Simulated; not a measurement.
**CHBO (SMILES B=C=O): functionals against CCSD(T) at one geometry**

The atoms stand at a structure displaced at random from a GFN2-xTB minimum. How far do the functionals agree with CCSD(T) there?

Computed with an electronic-structure code, Gaussian basis. Level: single points in def2-TZVPP.

Cores are frozen in the correlated methods.

## Step 1: The starting structure

SMILES `B=C=O`, 4 atoms, charge 0, spin multiplicity 1.

Atoms are counted from 1 here; the program's logs count them from 0.

Bond lengths: B1–C2 1.407 Å, B1–H4 1.141 Å, C2–O3 1.185 Å. Angles: C2–B1–H4 173.6°, B1–C2–O3 171.1°.

As a file:

```
B    -0.3208    0.4986   -0.4107
C     0.2979   -0.5069    0.3555
O     0.8937   -1.2147    1.0966
H    -0.8801    1.2200   -1.0945
```

## Step 2: CCSD(T)/def2-TZVPP

Contents of run/in.yaml:

```yaml
crystal:
  periodic: [false, false, false]
  atoms:
    - {symbol: B, position_ang: [-0.320800, 0.498600, -0.410700]}
    - {symbol: C, position_ang: [0.297900, -0.506900, 0.355500]}
    - {symbol: O, position_ang: [0.893700, -1.214700, 1.096600]}
    - {symbol: H, position_ang: [-0.880100, 1.220000, -1.094500]}
basis:
  gaussian: {orbitals: def2-TZVPP}
correlation: {method: ccsd_t}
output: {forces: true}
```

The command line of these runs was not kept.

The log of the run (excerpt; [...] marks lines left out):

```text
Functional definition: HF
  name "HF"
  cite "Fock, Z. Phys. 61, 126 (1930) doi:10.1007/BF01340294"
  parent pbe
[...]
669 factors; integrals over basis functions are off by at most 5.5e-4 eV
[...]
mean field -3753.18756945 eV, -137.9270991754 hartree, gradient 1.0e-7 eV, S^2 0.000000; 6 other end points of the search recorded, 0 dependent functions left out; unrestricted orbitals would lower it
[...]
determinant -3753.18756945 eV, -137.9270991754 hartree, with singles and doubles -3766.19137971 eV, -138.4049803881 hartree
determinant -3753.16051405 eV, -137.9261049076 hartree, with singles and doubles -3766.16291789 eV, -138.4039344355 hartree
determinant -3753.18756945 eV, -137.9270991754 hartree, with singles and doubles -3766.08347617 eV, -138.4010150061 hartree
determinant -3753.16051405 eV, -137.9261049076 hartree, with singles and doubles -3766.05540867 eV, -138.3999835446 hartree
3 core orbitals not correlated: weight in the atoms' cores, before any rotation towards them, 1.000 or more for the frozen orbitals, at most 0.000 for the correlated occupied ones
reference -3753.18756945 eV, -137.9270991754 hartree; 7, 7 occupied and 97, 97 virtual orbitals, 669 factors
second order -12.53219498 eV of doubles, -0.00000000 eV of singles
cycle   1  -12.89590426 eV  change    2.5e-6 eV  update   4.7e-6
[...]
cycle   6  -12.89590489 eV  change   -1.4e-9 eV  update   6.4e-9
perturbative correction -0.64916454 eV, -0.0238563570 hartree
[...]
Total energy: -3766.73263888 eV, -138.4248712959 hartree
Atom 0 at    -0.320800     0.498600    -0.410700 Å, force     0.282042    -0.239065     0.323008 eV/Å
Atom 1 at     0.297900    -0.506900     0.355500 Å, force     0.369080    -0.028021     0.477092 eV/Å
Atom 2 at     0.893700    -1.214700     1.096600 Å, force    -0.207751    -0.094882    -0.264882 eV/Å
Atom 3 at    -0.880100     1.220000    -1.094500 Å, force    -0.443371     0.361968    -0.535218 eV/Å
Dipole moment:    -0.156262     0.177522    -0.193703 e Å
```

It took 17 s on 4 threads, shared host; peak memory 0.88 GiB.

## Step 3: PBE0-D4/def2-TZVPP

Edit run/in.yaml of step 2 so:

```diff
@@ -9,3 +9,3 @@
   gaussian: {orbitals: def2-TZVPP}
-correlation: {method: ccsd_t}
-output: {forces: true}
+hamiltonian: {xc: pbe0, dispersion: d4}
+output: {forces: true, orbitals: {seedname: orbitals}}
```

The log of the run (excerpt; [...] marks lines left out):

```text
Functional definition: PBE0
  name "PBE0"
  cite "Adamo & Barone, J. Chem. Phys. 110, 6158 (1999) doi:10.1063/1.478522"
  cite "Perdew, Burke & Ernzerhof, Phys. Rev. Lett. 77, 3865 (1996) doi:10.1103/PhysRevLett.77.3865"
[... 1 set-up line as earlier in the session ...]
[...]
559 factors; their error is unknown
[...]
mean field -3769.87180355 eV, -138.5402334696 hartree, gradient 4.4e-6 eV, S^2 0.000000; 2 other end points of the search recorded, 0 dependent functions left out
[...]
reference -3769.87182840 eV, -138.5402343828 hartree; 10, 10 occupied and 97, 97 virtual orbitals, 559 factors
Total energy: -3769.90866859 eV, -138.5415882347 hartree
Atom 0 at    -0.320800     0.498600    -0.410700 Å, force     0.433355    -0.597729     0.511143 eV/Å
Atom 1 at     0.297900    -0.506900     0.355500 Å, force     0.895737    -0.476856     1.131237 eV/Å
Atom 2 at     0.893700    -1.214700     1.096600 Å, force    -0.880498     0.665421    -1.100796 eV/Å
Atom 3 at    -0.880100     1.220000    -1.094500 Å, force    -0.448594     0.409165    -0.541585 eV/Å
Dipole moment:    -0.163882     0.185769    -0.203093 e Å
```

It took 1.3 s on 4 threads, shared host; peak memory 0.15 GiB.

## Step 4: wB97M-V/def2-TZVPP

Edit run/in.yaml of step 3 so:

```diff
@@ -9,3 +9,3 @@
   gaussian: {orbitals: def2-TZVPP}
-hamiltonian: {xc: pbe0, dispersion: d4}
-output: {forces: true, orbitals: {seedname: orbitals}}
+hamiltonian: {xc: {name: wB97M-V}}
+output: {forces: true}
```

The log in run was not kept; the run's report gives a total energy of -3773.244632 eV.

Run time: 5.5 s. Hardware: 4 threads, shared host; peak memory 0.2 GiB.

## Step 5: r2SCAN-D4/def2-TZVPP

Edit run/in.yaml of step 4 so:

```diff
@@ -9,3 +9,3 @@
   gaussian: {orbitals: def2-TZVPP}
-hamiltonian: {xc: {name: wB97M-V}}
+hamiltonian: {xc: r2scan, dispersion: d4}
 output: {forces: true}
```

The log of the run (excerpt; [...] marks lines left out):

```text
Functional definition: r2SCAN
  name "r2SCAN"
  cite "Furness, Kaplan, Ning, Perdew & Sun, J. Phys. Chem. Lett. 11, 8208 (2020) doi:10.1021/acs.jpclett.0c02405"
  cite "Furness, Kaplan, Ning, Perdew & Sun, J. Phys. Chem. Lett. 11, 9248 (2020) doi:10.1021/acs.jpclett.0c03077"
  parent r2scan
[...]
559 factors; their error is unknown
[...]
mean field -3772.28909235 eV, -138.6290671944 hartree, gradient 4.0e-8 eV, S^2 0.000000; 3 other end points of the search recorded, 0 dependent functions left out
[...]
reference -3772.28910226 eV, -138.6290675587 hartree; 10, 10 occupied and 97, 97 virtual orbitals, 559 factors
Total energy: -3772.29923217 eV, -138.6294398259 hartree
Atom 0 at    -0.320800     0.498600    -0.410700 Å, force     0.353818    -0.418002     0.411456 eV/Å
Atom 1 at     0.297900    -0.506900     0.355500 Å, force     0.690937    -0.304966     0.877095 eV/Å
Atom 2 at     0.893700    -1.214700     1.096600 Å, force    -0.615988     0.363265    -0.771923 eV/Å
Atom 3 at    -0.880100     1.220000    -1.094500 Å, force    -0.428767     0.359703    -0.516628 eV/Å
Dipole moment:    -0.147873     0.162235    -0.183228 e Å
```

It took 4.7 s on 4 threads, shared host; peak memory 0.15 GiB.

## Step 6: PBE-D4/def2-TZVPP

Edit run/in.yaml of step 5 so:

```diff
@@ -9,3 +9,3 @@
   gaussian: {orbitals: def2-TZVPP}
-hamiltonian: {xc: r2scan, dispersion: d4}
+hamiltonian: {xc: pbe, dispersion: d4}
 output: {forces: true}
```

The log in run was not kept; the run's report gives a total energy of -3769.994300 eV.

Run time: 1.6 s. Hardware: 4 threads, shared host; peak memory 0.13 GiB.

## Step 7: BLYP-D4/def2-TZVPP

Edit run/in.yaml of step 6 so:

```diff
@@ -9,3 +9,3 @@
   gaussian: {orbitals: def2-TZVPP}
-hamiltonian: {xc: pbe, dispersion: d4}
+hamiltonian: {xc: {name: BLYP}, dispersion: d4}
 output: {forces: true}
```

The log of the run (excerpt; [...] marks lines left out):

```text
Functional definition: BLYP
  name "BLYP"
  cite "Becke, Phys. Rev. A 38, 3098 (1988) doi:10.1103/PhysRevA.38.3098"
  cite "Lee, Yang & Parr, Phys. Rev. B 37, 785 (1988) doi:10.1103/PhysRevB.37.785"
[...]
559 factors; their error is unknown
[...]
mean field -3773.90387304 eV, -138.6884092902 hartree, gradient 2.4e-8 eV, S^2 0.000000; 3 other end points of the search recorded, 0 dependent functions left out
[...]
reference -3773.90414642 eV, -138.6884193367 hartree; 10, 10 occupied and 97, 97 virtual orbitals, 559 factors
Total energy: -3774.00748113 eV, -138.6922168174 hartree
Atom 0 at    -0.320800     0.498600    -0.410700 Å, force     0.280921    -0.287089     0.322889 eV/Å
Atom 1 at     0.297900    -0.506900     0.355500 Å, force     0.202106     0.198059     0.268033 eV/Å
Atom 2 at     0.893700    -1.214700     1.096600 Å, force    -0.047092    -0.287384    -0.064478 eV/Å
Atom 3 at    -0.880100     1.220000    -1.094500 Å, force    -0.435935     0.376414    -0.526444 eV/Å
Dipole moment:    -0.140192     0.153625    -0.173831 e Å
```

Wall time 1.7 s (4 threads, shared host); peak memory 0.13 GiB.

## Step 8: r2SCAN0-D4/def2-TZVPP

Edit run/in.yaml of step 7 so:

```diff
@@ -9,3 +9,3 @@
   gaussian: {orbitals: def2-TZVPP}
-hamiltonian: {xc: {name: BLYP}, dispersion: d4}
+hamiltonian: {xc: {name: r2SCAN0}, dispersion: d4}
 output: {forces: true}
```

The log of the run (excerpt; [...] marks lines left out):

```text
Functional definition: r2SCAN0
  name "r2SCAN0"
  cite "Bursch, Neugebauer, Ehlert & Grimme, J. Chem. Phys. 156, 134105 (2022) doi:10.1063/5.0086040"
[... 3 set-up lines as earlier in the session ...]
[...]
559 factors; their error is unknown
[...]
mean field -3771.61305178 eV, -138.6042231617 hartree, gradient 1.7e-6 eV, S^2 0.000000; 2 other end points of the search recorded, 0 dependent functions left out
[...]
reference -3771.61305969 eV, -138.6042234525 hartree; 10, 10 occupied and 97, 97 virtual orbitals, 559 factors
Total energy: -3771.62491421 eV, -138.6046590982 hartree
Atom 0 at    -0.320800     0.498600    -0.410700 Å, force     0.440139    -0.623246     0.520164 eV/Å
Atom 1 at     0.297900    -0.506900     0.355500 Å, force     1.099357    -0.679559     1.385570 eV/Å
Atom 2 at     0.893700    -1.214700     1.096600 Å, force    -1.160578     0.991525    -1.449452 eV/Å
Atom 3 at    -0.880100     1.220000    -1.094500 Å, force    -0.378918     0.311281    -0.456282 eV/Å
Dipole moment:    -0.171692     0.195467    -0.212806 e Å
```

Run time: 2.6 s. Hardware: 4 threads, shared host; peak memory 0.17 GiB.

## Step 9: The levels compared

| method | RMS force component (eV/Å) | RMS error against CCSD(T) (eV/Å) | angle to CCSD(T) forces (°) | dipole (D) |
| --- | --- | --- | --- | --- |
| CCSD(T) | 0.334 | reference | reference | 1.47 |
| PBE0-D4 | 0.719 | 0.485 | 35.1 | 1.54 |
| wB97M-V | 0.660 | 0.443 | 37.2 | 1.60 |
| r2SCAN-D4 | 0.540 | 0.291 | 28.2 | 1.37 |
| PBE-D4 | 0.375 | 0.080 | 11.1 | 1.25 |
| BLYP-D4 | 0.305 | 0.138 | 24.4 | 1.30 |
| r2SCAN0-D4 | 0.881 | 0.677 | 43.1 | 1.61 |

Energy less the free neutral atoms in their ground states at the same level (atoms from separate runs):

Differences are taken before rounding.

| method | rung | energy less atoms (eV) | from CCSD(T) (eV) |
| --- | --- | --- | --- |
| PBE-D4 | GGA | -17.127 | -1.633 |
| BLYP-D4 | GGA | -16.639 | -1.146 |
| r2SCAN-D4 | meta-GGA | -16.360 | -0.867 |
| PBE0-D4 | hybrid | -16.281 | -0.787 |
| r2SCAN0-D4 | hybrid | -15.658 | -0.165 |
| wB97M-V | range-separated hybrid | -16.242 | -0.748 |
| Hartree-Fock | wavefunction | -10.527 | +4.967 |
| MP2 | wavefunction | -16.221 | -0.728 |
| CCSD | wavefunction | -15.013 | +0.481 |
| CCSD(T) | wavefunction | -15.494 | 0 |

What each level took, beside its miss in the forces (shared host):

| method | time | RMS force error (eV/Å) |
| --- | --- | --- |
| CCSD(T) | 17 s | 0 |
| PBE0-D4 | 1.3 s | 0.485 |
| wB97M-V | 5.5 s | 0.443 |
| r2SCAN-D4 | 4.7 s | 0.291 |
| PBE-D4 | 1.6 s | 0.080 |
| BLYP-D4 | 1.7 s | 0.138 |
| r2SCAN0-D4 | 2.6 s | 0.677 |

## Step 10: Outcome

```
                                  quantity                                                                                              value
energy less free atoms, CCSD(T)/def2-TZVPP                                                                                         -15.494 eV
                       RMS force component                                                               0.305 to 0.881 eV/Å over the methods
                           RMS force error  PBE0-D4 0.485, wB97M-V 0.443, r2SCAN-D4 0.291, PBE-D4 0.080, BLYP-D4 0.138, r2SCAN0-D4 0.677 eV/Å
                    HOMO and LUMO, PBE0-D4                                                                                 -6.04 and -4.18 eV
                             T1 diagnostic                                                                                              0.020
```

**Reading.** Against CCSD(T) the functionals' energies less atoms differ by -1.633 to -0.165 eV, PBE-D4 by -1.633 eV. The reference is not at the basis limit: in triple zeta CCSD(T) underbinds, which counts against methods that bind more; the gaps are no ranking. On forces the order runs from PBE-D4 to r2SCAN0-D4. Frozen-core CCSD(T) forces in triple zeta carry basis errors of their own, and this is one geometry, so small gaps rank nothing. The restricted Hartree–Fock reference is unstable towards an unrestricted one at one or more of these structures.
